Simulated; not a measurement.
Rock-salt BaO, treated with r²SCAN (plane waves, PAW).

Settings: plane-wave cutoff 560 eV, 10×10×10 k mesh, Fermi–Dirac smearing 0.01 eV, scalar-relativistic PAW data made under PBE.

Response to compression and expansion:

```
V (Å³/atom)  P (GPa)  direct gap at Γ (eV)  smallest gap on the k mesh (eV)
-----------  -------  --------------------  -------------------------------
20.022          5.40                 5.139                            2.150
20.447          3.39                 4.967                            2.232
20.873          1.60                 4.804                            2.308
21.299          0.00                 4.648                            2.377
21.725         -1.43                 4.499                            2.440
22.151         -2.72                 4.357                            2.497
22.577         -3.87                 4.220                            2.549
```

The fundamental gap (2.38 eV at the equilibrium volume, with added k points) lies elsewhere than Γ–Γ.

Measured, for comparison: band gap 4.4 eV (temperature not stated, not corrected to a static lattice; as tabulated in Abedi et al. (2022), arXiv:2211.14644).

Spin–orbit coupling is not included.

The program is a first-principles code.
